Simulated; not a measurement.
We consider rock-salt CsF, described by r²SCAN0 (PAW).

Settings: plane-wave cutoff 520 eV, 8×8×8 k mesh, Fermi–Dirac smearing 0.01 eV, scalar-relativistic PAW data made under PBE.

Response to compression and expansion:

```tsv
V (Å³/atom)	P (GPa)	direct gap at Γ (eV)	smallest gap on the k mesh (eV)
25.525	1.54	9.199	8.472
26.197	0.70	9.048	8.517
26.544	0.32	8.973	8.496
26.868	-0.02	8.905	8.448
27.540	-0.63	8.769	8.353
28.212	-1.15	8.639	8.262
```

The fundamental gap (8.45 eV at the equilibrium volume, on the SCF mesh) lies elsewhere than Γ–Γ.

Measured, for comparison: band gap 9.9 eV (temperature not stated, not corrected to a static lattice, our sources range from 9.90 to 10.00; as tabulated in Aguado et al. (1998), arXiv:cond-mat/9809176).

Spin–orbit coupling is not included.
